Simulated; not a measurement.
Li2Se (anti-fluorite, Fm-3m) is relaxed with r²SCAN in a plane-wave PAW code. What lattice parameters of the conventional cell result?

a = 5.985 Å.

Is it a metal or does it have a gap at this level?

A gap of 3.48 eV, indirect.

Measured, for comparison: a (Å) 6.002 [temperature not stated; as given in Syrotyuk, Shved, Condensed Matter Physics (2015), arXiv:1510.06546] against 5.985. The calculation is for a static lattice.

The cell was relaxed with r²SCAN under the symmetry of its start. Spin–orbit coupling is left out wherever it is not named.

Potentials: the later of the program's two PAW sets.
